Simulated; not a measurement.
We consider rock-salt SnTe (cubic form, which distorts at low temperature), described by PBE (PAW).

Run with plane-wave cutoff 520 eV, 20×20×20 k mesh, Fermi–Dirac smearing 0.05 eV, scalar-relativistic PAW data made under PBE.

Computed at the level's own relaxed cell.

Elastic tensor (GPa, Voigt notation, ions relaxed):

```
  114.7     3.2     3.2     0.0     0.0     0.0
    3.2   114.7     3.2     0.0     0.0     0.0
    3.2     3.2   114.7     0.0     0.0     0.0
    0.0     0.0     0.0    16.5     0.0     0.0
    0.0     0.0     0.0     0.0    16.5     0.0
    0.0     0.0     0.0     0.0     0.0    16.5
```

Worked from these constants: the tetragonal shear constant is C′ = (C11 − C12)/2 = 55.8 GPa against C44 = 16.5 GPa, so the C44 shear is the softer. The Zener ratio C44/C′ is 0.30 (1 for an isotropic solid), and the Cauchy pressure C12 − C44 is -13.3 GPa. With C11 + 2C12 = 121.1 GPa all three Born conditions hold; they don't test modes at the zone boundary.

Measured, for comparison: elastic constant C11 109 GPa, elastic constant C12 2.1 GPa, elastic constant C44 9.7 GPa (temperature not stated, not corrected to a static lattice; as tabulated in Oses et al. (2018), arXiv:1811.08464). Computed less measured: elastic constant C11 +5 %, elastic constant C12 +52 % (a small constant, so only about 1 GPa), elastic constant C44 +70 %. A static lattice is as a rule a little smaller and stiffer than an uncorrected measurement, which can account for part of this in the elastic constant C11.

Note: the solid has no gap at this level, which affects its response; symmetry holds this phase in the static calculation, where it need not be a minimum.

The program is a first-principles code.
